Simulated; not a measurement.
Rh: computed property card

Rh:
```
Rh
1.0
    0.00000     1.89411     1.89411
    1.89411     0.00000     1.89411
    1.89411     1.89411     0.00000
Rh
1
Direct
  0.00000   0.00000   0.00000
```

Space group Fm-3m (No. 225), fcc (Cu type); conventional cell a = b = c = 3.7882 Å, α = β = γ = 90.00°.

Method: DFT-r²SCAN+D4 with PAW potentials. Structure relaxed to zero pressure with the same functional. Other levels are named where they apply.

### Cell and energy

```json
{
 "volume_per_atom": "13.59 Å³",
 "density": "12.57 g/cm³"
}
```

### Electronic structure

```json
{
  "electronic_character": "metallic (no gap)",
  "Density of states at the Fermi level": "1.2 states/eV per atom (mean over ±0.08 eV)"
}
```

Measured values beside these (the calculation is for a static lattice, so differences also hold thermal and zero-point effects unless the basis says static lattice):

| quantity | measured | r²SCAN+D4 | basis and source |
|---|---|---|---|
| a (Å) | 3.794 | 3.788 | static lattice; 0 K; static lattice: zero-point anharmonic expansion removed; as given in Daniel Mejia-Rodriguez, S. B. Trickey, Physical review. B. (2018), arXiv:1807.09216 |

The cell was relaxed with r²SCAN+D4 under the symmetry of its start. The run is not spin-polarised. The pairwise dispersion correction was not fitted to metals. Scalar-relativistic: spin–orbit coupling is off unless named, which matters more the heavier the elements.

Potentials: the later of the program's two PAW sets.
